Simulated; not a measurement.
# MgSiH (doublet): correlated methods under varied settings at a displaced geometry (v1)

What do other methods and options give for MgSiH (doublet) at this geometry, and how long do they take?

Computed with an electronic-structure code, Gaussian basis. Level: the settings change from run to run.

11 further runs of the same task are left out: 3 that didn't finish, 8 set aside as unsound or not needed. Runs told in other sessions of the task aren't counted.

### 1 What is computed

The geometry is a PBE0/def2-TZVP stationary point (not a proven minimum) with its atoms shifted at random (size 0.040 Å).

3 atoms, charge 0, spin multiplicity 2.

Atoms are counted from 1 here; the program's logs count them from 0.

Bond lengths: Si1–Mg2 2.622 Å, Mg2–H3 1.754 Å. Angles: Si1–Mg2–H3 177.2°.

### 2 MRCISD+Q(1,7)/6-31G

File in.yaml:

```yaml
crystal:
  periodic: [false, false, false]
  atoms:
    - {symbol: Si, position_ang: [-0.015433, -0.009008, 2.331950]}
    - {symbol: Mg, position_ang: [-0.016266, -0.025151, -0.289798]}
    - {symbol: H, position_ang: [0.031698, 0.034159, -2.042152]}
basis:
  gaussian: {orbitals: 6-31G}
magnetization: {spin_polarized: false, initial_magnetization: 1}
correlation: {method: fic_mrcisd_q, electrons: outside_noble_gas, active_space: {window: {electrons: 1, orbitals: 7}}}
accuracy: high
```

Started as:

```bash
dft run in.yaml --threads 1 --pin off --events-out ev --progress --plain --max-ram 2393MiB
```

Log, shortened:

```text
Functional definition: HF
  name "HF"
  cite "Fock, Z. Phys. 61, 126 (1930) doi:10.1007/BF01340294"
  parent pbe
[...]
574 factors; integrals over basis functions are off by at most 2.8e-9 eV
[...]
mean field -13305.86193451 eV, -488.9814070563 hartree, gradient 2.7e-8 eV, S^2 0.750000; 9 other end points of the search recorded, 0 dependent functions left out
reference -13305.86193451 eV, -488.9814070563 hartree; 14, 13 occupied and 14, 15 virtual orbitals, 574 factors
state -13305.86193451 eV, -488.9814070563 hartree
contracted CI cycle   1: correlation 0.00000000 eV, 0.0000000000 hartree, residual 7.00e0 eV
contracted CI cycle   2: correlation -1.57432860 eV, -0.0578555090 hartree, residual 1.44e0 eV
contracted CI cycle   3: correlation -1.67593451 eV, -0.0615894572 hartree, residual 5.35e-1 eV
contracted CI cycle   4: correlation -1.68929371 eV, -0.0620803988 hartree, residual 2.25e-1 eV
contracted CI cycle   5: correlation -1.69211971 eV, -0.0621842524 hartree, residual 1.22e-1 eV
contracted CI cycle   6: correlation -1.69305811 eV, -0.0622187381 hartree, residual 7.19e-2 eV
contracted CI cycle   7: correlation -1.69334345 eV, -0.0622292240 hartree, residual 4.21e-2 eV
contracted CI cycle   8: correlation -1.69341965 eV, -0.0622320245 hartree, residual 2.18e-2 eV
contracted CI cycle   9: correlation -1.69343528 eV, -0.0622325985 hartree, residual 8.59e-3 eV
contracted CI cycle  10: correlation -1.69343758 eV, -0.0622326832 hartree, residual 2.93e-3 eV
contracted CI cycle  11: correlation -1.69343787 eV, -0.0622326940 hartree, residual 9.80e-4 eV
contracted CI cycle  12: correlation -1.69343791 eV, -0.0622326955 hartree, residual 3.52e-4 eV
contracted CI cycle  13: correlation -1.69343792 eV, -0.0622326956 hartree, residual 1.47e-4 eV
contracted CI cycle  14: correlation -1.69343792 eV, -0.0622326957 hartree, residual 6.09e-5 eV
contracted CI cycle  15: correlation -1.69343792 eV, -0.0622326957 hartree, residual 3.13e-5 eV
contracted CI cycle  16: correlation -1.69343792 eV, -0.0622326957 hartree, residual 1.72e-5 eV
contracted CI cycle  17: correlation -1.69343792 eV, -0.0622326957 hartree, residual 7.21e-6 eV
contracted CI cycle  18: correlation -1.69343792 eV, -0.0622326957 hartree, residual 3.42e-6 eV
contracted CI cycle  19: correlation -1.69343792 eV, -0.0622326957 hartree, residual 1.38e-6 eV
contracted CI cycle  20: correlation -1.69343792 eV, -0.0622326957 hartree, residual 4.64e-7 eV
state -13305.86193451 eV, -488.9814070563 hartree; corrected -13307.68926865 eV, -489.0485603472 hartree
WARN: 6 active orbitals are nearly empty or full. The corrections depend on them more than the energy does, and are more stable in an active space without them
Total energy: -13307.68926865 eV, -489.0485603472 hartree
```

Run time: 8.5 s. Hardware: 1 thread of Arm Neoverse V2, shared host.

From the report: 2 determinants; active occupations 1.00, 0.00, 0.00, 0.00, 0.00, 0.00, 0.00. The report marks this result as in doubt.

### 3 CCSD on ROHF/6-31G

Edit in.yaml of step 2 so:

```diff
@@ -9,3 +9,3 @@
 magnetization: {spin_polarized: false, initial_magnetization: 1}
-correlation: {method: fic_mrcisd_q, electrons: outside_noble_gas, active_space: {window: {electrons: 1, orbitals: 7}}}
-accuracy: high
+correlation: {method: ccsd, electrons: outside_noble_gas}
+output: {forces: true}
```

The command is unchanged.

Log, shortened:

```text
Functional definition: HF
  name "HF"
  cite "Fock, Z. Phys. 61, 126 (1930) doi:10.1007/BF01340294"
  parent pbe
[...]
304 factors; integrals over basis functions are off by at most 9.8e-5 eV
[...]
mean field -13305.86183491 eV, -488.9814033960 hartree, gradient 2.8e-6 eV, S^2 0.750000; 13 other end points of the search recorded, 0 dependent functions left out
[...]
determinant -13305.86183491 eV, -488.9814033960 hartree, with singles and doubles -13307.63928898 eV, -489.0467236282 hartree
determinant -13305.86177508 eV, -488.9814011971 hartree, with singles and doubles -13307.63921348 eV, -489.0467208535 hartree
determinant -13304.57585448 eV, -488.9341444867 hartree, with singles and doubles -13306.44906247 eV, -489.0029836105 hartree
determinant -13304.57571427 eV, -488.9341393343 hartree, with singles and doubles -13306.44864278 eV, -489.0029681872 hartree
[...]
unrestricted determinant -13306.04514123 eV, -488.9881397787 hartree, S^2 1.3717
10 core orbitals not correlated: weight in the atoms' cores, before any rotation towards them, 1.000 or more for the frozen orbitals, at most 0.000 for the correlated occupied ones
reference -13305.86183491 eV, -488.9814033960 hartree; 4, 3 occupied and 14, 15 virtual orbitals, 304 factors
second order -1.19385689 eV of doubles, -0.00793370 eV of singles
cycle   1  -1.77747905 eV  change    2.4e-6 eV  update   4.8e-6
[...]
cycle  16  -1.77747989 eV  change   8.3e-11 eV  update  8.4e-10
[...]
Total energy: -13307.63931480 eV, -489.0467245772 hartree
Atom 0 at    -0.015433    -0.009008     2.331950 Å, force    -0.006134    -0.004623     0.743976 eV/Å
Atom 1 at    -0.016266    -0.025151    -0.289798 Å, force     0.012853     0.014915    -0.641210 eV/Å
Atom 2 at     0.031698     0.034159    -2.042152 Å, force    -0.006718    -0.010292    -0.102767 eV/Å
Dipole moment:    -0.018188    -0.025953     0.056850 e Å
```

It took 3.7 s on 1 thread of Arm Neoverse V2, shared host.

From the report: correlation -1.7775 eV; T1 0.021; largest double amplitude 0.09.

### 4 BCCD on ROHF/def2-SVPD

Edit in.yaml of step 3 so:

```diff
@@ -7,5 +7,5 @@
 basis:
-  gaussian: {orbitals: 6-31G}
+  gaussian: {orbitals: def2-SVPD}
 magnetization: {spin_polarized: false, initial_magnetization: 1}
-correlation: {method: ccsd, electrons: outside_noble_gas}
-output: {forces: true}
+correlation: {method: bccd, electrons: outside_noble_gas}
+scf: {lower_state_search: off}
```

Launched as before.

Log, shortened:

```text
Functional definition: HF
  name "HF"
  cite "Fock, Z. Phys. 61, 126 (1930) doi:10.1007/BF01340294"
  parent pbe
[...]
464 factors; integrals over basis functions are off by at most 4.7e-4 eV
[...]
mean field -13302.54251148 eV, -488.8594205097 hartree, gradient 7.9e-6 eV, S^2 0.750000; 0 other end points of the search recorded, 0 dependent functions left out
10 core orbitals not correlated: weight in the atoms' cores, before any rotation towards them, 1.000 or more for the frozen orbitals, at most 0.000 for the correlated occupied ones
reference -13302.54251148 eV, -488.8594205097 hartree; 4, 3 occupied and 39, 40 virtual orbitals, 464 factors
second order -2.58891590 eV of doubles, -0.05830611 eV of singles
cycle   1  -3.23833258 eV  change   -5.9e-1 eV  update   7.4e-2
[...]
cycle  20  -3.50731671 eV  change   -4.7e-6 eV  update   6.8e-6
Total energy: -13306.04982819 eV, -488.9883120215 hartree
Checks for a lower state left out: stability, starts, cluster_reference, orbital_swaps, neighbouring_geometries, increment
```

Wall time 1.1 s (1 thread of Arm Neoverse V2, shared host).

From the report: correlation -3.5073 eV; largest double amplitude 0.09.

### 5 MRCISD+Q(relaxed)(5,6)/6-31G

Edit in.yaml of step 4 so:

```diff
@@ -7,5 +7,4 @@
 basis:
-  gaussian: {orbitals: def2-SVPD}
+  gaussian: {orbitals: 6-31G}
 magnetization: {spin_polarized: false, initial_magnetization: 1}
-correlation: {method: bccd, electrons: outside_noble_gas}
-scf: {lower_state_search: off}
+correlation: {method: fic_mrcisd_q_relaxed, electrons: outside_noble_gas, active_space: {window: {electrons: 5, orbitals: 6}}}
```

Same command.

Log, shortened:

```text
Functional definition: HF
  name "HF"
  cite "Fock, Z. Phys. 61, 126 (1930) doi:10.1007/BF01340294"
  parent pbe
[...]
304 factors; integrals over basis functions are off by at most 9.8e-5 eV
[...]
mean field -13305.86183491 eV, -488.9814033960 hartree, gradient 2.8e-6 eV, S^2 0.750000; 8 other end points of the search recorded, 0 dependent functions left out
reference -13305.86183491 eV, -488.9814033960 hartree; 14, 13 occupied and 14, 15 virtual orbitals, 304 factors
state -13306.71806175 eV, -489.0128691517 hartree
contracted CI cycle   1: correlation 0.00000000 eV, 0.0000000000 hartree, residual 4.85e0 eV
contracted CI cycle   2: correlation -0.82422445 eV, -0.0302896899 hartree, residual 1.31e0 eV
contracted CI cycle   3: correlation -0.89660288 eV, -0.0329495481 hartree, residual 6.86e-1 eV
[...]
contracted CI cycle   5: correlation -0.97432720 eV, -0.0358058643 hartree, residual 1.41e-1 eV
contracted CI cycle   6: correlation -0.97520125 eV, -0.0358379848 hartree, residual 6.34e-2 eV
contracted CI cycle   7: correlation -0.97538020 eV, -0.0358445614 hartree, residual 2.70e-2 eV
contracted CI cycle   8: correlation -0.97541604 eV, -0.0358458784 hartree, residual 1.37e-2 eV
contracted CI cycle   9: correlation -0.97542618 eV, -0.0358462510 hartree, residual 7.67e-3 eV
contracted CI cycle  10: correlation -0.97542899 eV, -0.0358463541 hartree, residual 4.31e-3 eV
contracted CI cycle  11: correlation -0.97542980 eV, -0.0358463841 hartree, residual 2.12e-3 eV
contracted CI cycle  12: correlation -0.97542999 eV, -0.0358463910 hartree, residual 9.37e-4 eV
state -13306.67683927 eV, -489.0113542536 hartree; corrected -13307.69439359 eV, -489.0487486852 hartree
state -13306.71806175 eV, -489.0128691517 hartree; corrected -13307.69451811 eV, -489.0487532611 hartree
Total energy: -13307.69451811 eV, -489.0487532611 hartree
```

Run time: 7.5 s. Hardware: 1 thread of Arm Neoverse V2, shared host.

From the report: 150 determinants; active occupations 1.97, 1.96, 1.00, 0.04, 0.03, 0.00.

### 6 CASCI(3,6)/6-31G

Edit in.yaml of step 5 so:

```diff
@@ -9,2 +9,3 @@
 magnetization: {spin_polarized: false, initial_magnetization: 1}
-correlation: {method: fic_mrcisd_q_relaxed, electrons: outside_noble_gas, active_space: {window: {electrons: 5, orbitals: 6}}}
+correlation: {active_space: {window: {electrons: 3, orbitals: 6}, fixed_orbitals: true}}
+scf: {lower_state_search: light}
```

Same command.

Log:

```text
Functional definition: HF
  name "HF"
  cite "Fock, Z. Phys. 61, 126 (1930) doi:10.1007/BF01340294"
  parent pbe
  exchange = exact_x
  correlation = 0
304 factors; integrals over basis functions are off by at most 9.8e-5 eV
mean field evaluation 1: about -13305.0869 eV, gradient 8.1e0 eV
mean field evaluation 2: about -13305.1213 eV, gradient 8.2e0 eV
mean field evaluation 4: about -13305.8539 eV, gradient 7.6e-1 eV
mean field evaluation 8: about -13305.8618 eV, gradient 8.0e-4 eV
mean field evaluation 16: about -13305.8618 eV, gradient 1.3e-4 eV
mean field evaluation 32: about -13305.8620 eV, gradient 5.3e-4 eV
mean field evaluation 64: about -13305.1958 eV, gradient 1.9e0 eV
mean field -13305.86183491 eV, -488.9814033960 hartree, gradient 2.8e-6 eV, S^2 0.750000; 8 other end points of the search recorded, 0 dependent functions left out
reference -13305.86183491 eV, -488.9814033960 hartree; 14, 13 occupied and 14, 15 virtual orbitals, 304 factors
state -13305.98229079 eV, -488.9858300677 hartree
Total energy: -13305.98229079 eV, -488.9858300677 hartree
```

Run time: 0.56 s. Hardware: 1 thread of Arm Neoverse V2, shared host.

From the report: 46 determinants; active occupations 1.96, 1.00, 0.03, 0.01, 0.00, 0.00.

### 7 BCCD on UHF/6-31G

File in.yaml:

```yaml
crystal:
  periodic: [false, false, false]
  atoms:
    - {symbol: Si, position_ang: [-0.015433, -0.009008, 2.331950]}
    - {symbol: Mg, position_ang: [-0.016266, -0.025151, -0.289798]}
    - {symbol: H, position_ang: [0.031698, 0.034159, -2.042152]}
basis:
  gaussian: {orbitals: 6-31G}
magnetization: {spin_polarized: true, initial_magnetization: 1}
correlation: {method: bccd, electrons: outside_noble_gas}
output: {forces: true}
```

The command is unchanged.

Log, shortened:

```text
Functional definition: HF
  name "HF"
  cite "Fock, Z. Phys. 61, 126 (1930) doi:10.1007/BF01340294"
  parent pbe
[...]
304 factors; integrals over basis functions are off by at most 9.8e-5 eV
[...]
mean field -13306.04514123 eV, -488.9881397787 hartree, gradient 2.8e-6 eV, S^2 1.371698; 26 other end points of the search recorded, 0 dependent functions left out
determinant -13306.04514123 eV, -488.9881397787 hartree, with singles and doubles -13307.67794539 eV, -489.0481442251 hartree
determinant -13306.04242631 eV, -488.9880400074 hartree, with singles and doubles -13307.67686552 eV, -489.0481045406 hartree
determinant -13305.87600775 eV, -488.9819242381 hartree, with singles and doubles -13307.63949468 eV, -489.0467311874 hartree
determinant -13305.66369239 eV, -488.9741217925 hartree, with singles and doubles -13307.45860326 eV, -489.0400835504 hartree
[...]
10 core orbitals not correlated: weight in the atoms' cores, before any rotation towards them, 1.000 or more for the frozen orbitals, at most 0.000 for the correlated occupied ones
reference -13306.04514123 eV, -488.9881397787 hartree; 4, 3 occupied and 14, 15 virtual orbitals, 304 factors
second order -1.04466920 eV of doubles, -0.00000000 eV of singles
cycle   1  -1.69206290 eV  change   -4.5e-4 eV  update   3.3e-2
[...]
cycle  20  -1.68979424 eV  change   -1.0e-9 eV  update  7.8e-10
WARN: the results are in doubt because among natural orbitals full CI differs from the method by +0.201 eV
[...]
Total energy: -13307.73493546 eV, -489.0502385716 hartree
Atom 0 at    -0.015433    -0.009008     2.331950 Å, force    -0.006463    -0.009038     0.052473 eV/Å
Atom 1 at    -0.016266    -0.025151    -0.289798 Å, force     0.017665     0.024909    -0.107574 eV/Å
Atom 2 at     0.031698     0.034159    -2.042152 Å, force    -0.011202    -0.015870     0.055100 eV/Å
Dipole moment:    -0.019832    -0.029202    -0.096609 e Å
In doubt: among natural orbitals full CI differs from the method by +0.201 eV
```

It took 7.5 s on 1 thread of Arm Neoverse V2, shared host.

From the report: ⟨S²⟩ of the determinant 1.372 (pure doublet: 0.75); correlation -1.6898 eV; largest double amplitude 0.30. The determinant of BCCD (⟨S²⟩ 1.37) is far from a pure spin state, so its energy mixes those of several spin states; that is harmless only where they are near-degenerate. Mind the lines of doubt at the end of the log.

### 8 CCSDT on UHF/6-31G

Edit in.yaml of step 7 so:

```diff
@@ -7,5 +7,5 @@
 basis:
-  gaussian: {orbitals: 6-31G}
+  gaussian: {orbitals: 6-31G, fitting: {mean_field: def2-universal-jkfit}}
 magnetization: {spin_polarized: true, initial_magnetization: 1}
-correlation: {method: bccd, electrons: outside_noble_gas}
-output: {forces: true}
+correlation: {method: ccsdt, electrons: outside_noble_gas}
+scf: {lower_state_search: light}
```

The command is unchanged.

Log, shortened:

```text
Functional definition: HF
  name "HF"
  cite "Fock, Z. Phys. 61, 126 (1930) doi:10.1007/BF01340294"
  parent pbe
[...]
258 factors; integrals over basis functions are off by at most 1.2e-1 eV
[...]
mean field -13306.04544683 eV, -488.9881510094 hartree, gradient 2.2e-6 eV, S^2 1.371589; 27 other end points of the search recorded, 0 dependent functions left out
determinant -13306.04544683 eV, -488.9881510094 hartree, with singles and doubles -13307.67886129 eV, -489.0481778838 hartree
determinant -13306.04272987 eV, -488.9880511631 hartree, with singles and doubles -13307.67777611 eV, -489.0481380040 hartree
determinant -13305.87639460 eV, -488.9819384546 hartree, with singles and doubles -13307.64048037 eV, -489.0467674108 hartree
determinant -13305.66401724 eV, -488.9741337304 hartree, with singles and doubles -13307.45935144 eV, -489.0401110455 hartree
[...]
determinant -13305.58256066 eV, -488.9711402566 hartree, with singles and doubles -13307.64740184 eV, -489.0470217703 hartree
determinant -13305.58251921 eV, -488.9711387331 hartree, with singles and doubles -13307.64761570 eV, -489.0470296294 hartree
10 core orbitals not correlated: weight in the atoms' cores, before any rotation towards them, 1.000 or more for the frozen orbitals, at most 0.000 for the correlated occupied ones
reference -13306.04272987 eV, -488.9880511631 hartree; 4, 3 occupied and 14, 15 virtual orbitals, 258 factors
second order -1.04442697 eV of doubles, -0.00000000 eV of singles
cycle   1  -1.35560758 eV  change   -3.1e-1 eV  update   7.0e-2
[...]
the amplitudes ended above the screening CCSD energy; trying again from the screening CCSD amplitudes
[...]
cycle  45  -1.64323653 eV  change    2.0e-7 eV  update   2.0e-7
WARN: the amplitudes ended 0.051 eV above the screening CCSD of this reference; another start, from that CCSD's amplitudes, converged but did not end clearly lower
Total energy: -13307.68596611 eV, -489.0484389811 hartree
```

Wall time 10 s (1 thread of Arm Neoverse V2, shared host).

From the report: ⟨S²⟩ of the determinant 1.369 (pure doublet: 0.75); correlation -1.6432 eV; T1 0.158; largest double amplitude 0.13. The determinant of CCSDT (⟨S²⟩ 1.37) is far from a pure spin state, so its energy mixes those of several spin states; high orders of coupled cluster remove much of that, low ones don't. The report marks this result as in doubt.

### 9 BCCD(T)/pcseg-2

File in.yaml:

```yaml
crystal:
  periodic: [false, false, false]
  atoms:
    - {symbol: Si, position_ang: [-0.015433, -0.009008, 2.331950]}
    - {symbol: Mg, position_ang: [-0.016266, -0.025151, -0.289798]}
    - {symbol: H, position_ang: [0.031698, 0.034159, -2.042152]}
basis:
  gaussian: {orbitals: pcseg-2}
magnetization: {spin_polarized: false, initial_magnetization: 1}
hamiltonian: {xc: {name: B3LYP}}
correlation: {method: bccd_t, electrons: outside_noble_gas}
output: {forces: true}
```

The command is unchanged.

Log, shortened:

```text
Functional definition: B3LYP
  name "B3LYP"
  cite "Stephens, Devlin, Chabalowski & Frisch, J. Phys. Chem. 98, 11623 (1994) doi:10.1021/j100096a001"
  cite "Becke, Phys. Rev. A 38, 3098 (1988) doi:10.1103/PhysRevA.38.3098"
  cite "Lee, Yang & Parr, Phys. Rev. B 37, 785 (1988) doi:10.1103/PhysRevB.37.785"
  cite "Vosko, Wilk & Nusair, Can. J. Phys. 58, 1200 (1980) doi:10.1139/p80-159"
[...]
456 factors; integrals over basis functions are off by at most 1.2e-3 eV
[...]
mean field -13336.69099114 eV, -490.1143539906 hartree, gradient 1.1e-10 eV, S^2 0.750000; 7 other end points of the search recorded, 0 dependent functions left out
unrestricted determinant -13307.27520087 eV, -489.0333436369 hartree, S^2 1.4963
10 core orbitals not correlated: weight in the atoms' cores, before any rotation towards them, 1.000 or more for the frozen orbitals, at most 0.000 for the correlated occupied ones
reference -13306.58461084 eV, -489.0079649212 hartree; 4, 3 occupied and 53, 54 virtual orbitals, 456 factors
second order -2.89841804 eV of doubles, -0.18794877 eV of singles
cycle   1  -3.54711689 eV  change   -4.6e-1 eV  update   6.7e-2
[...]
cycle  17  -3.78471815 eV  change   2.9e-10 eV  update  6.8e-10
perturbative correction -0.10872138 eV, -0.0039954369 hartree
[...]
Total energy: -13310.47805036 eV, -489.1510461848 hartree
Atom 0 at    -0.015433    -0.009008     2.331950 Å, force    -0.005675    -0.007399     0.140566 eV/Å
Atom 1 at    -0.016266    -0.025151    -0.289798 Å, force     0.022313     0.029753    -0.435731 eV/Å
Atom 2 at     0.031698     0.034159    -2.042152 Å, force    -0.016637    -0.022354     0.295165 eV/Å
Dipole moment:    -0.021409    -0.030608     0.056694 e Å
```

Wall time 48 s (1 thread of Arm Neoverse V2, shared host); peak memory 0.4 GiB.

From the report: correlation -3.8934 eV; largest double amplitude 0.09.

### 10 The runs in one table

Where basis and cores are those of an earlier FCI/6-31G run (-13307.6895 eV), and the records show the same count of frozen orbitals and kind of state, the miss against it is given; a blank cell means that this couldn't be shown. † marks a result that the program doubts.

```tsv
level	correlated	functions	energy (eV)	from FCI (meV)	time
MRCISD+Q(1,7)/6-31G †	outside noble gas	28	-13307.6893	0.2	8.5 s
CCSD on ROHF/6-31G	outside noble gas	28	-13307.6393	50.2	3.7 s
BCCD on ROHF/def2-SVPD	outside noble gas	53	-13306.0498		1.1 s
MRCISD+Q(relaxed)(5,6)/6-31G	outside noble gas	28	-13307.6945	-5.0	7.5 s
CASCI(3,6)/6-31G		28	-13305.9823	1707.2	0.56 s
BCCD on UHF/6-31G †	outside noble gas	28	-13307.7349	-45.4	7.5 s
CCSDT on UHF/6-31G †	outside noble gas	28	-13307.6860	3.5	10 s
BCCD(T)/pcseg-2 (on B3LYP orbitals)	outside noble gas	67	-13310.4781		48 s
```

### 11 Outcome

| quantity | value |
| --- | --- |
| runs | 8 |
| quickest | CASCI(3,6)/6-31G, 0.56 s |
| slowest | BCCD(T)/pcseg-2 (on B3LYP orbitals), 48 s |

What this shows: Total energies in different bases, with other cores or another treatment of relativity can't be set against each other. BCCD(T)/pcseg-2 (on B3LYP orbitals) took 85 times as long as CASCI(3,6)/6-31G; the jobs differ in more than the method. Among the correlated runs with a miss given, it spans -45 to +50 meV. Hartree-Fock, CASSCF and CASCI lack dynamic correlation by design.
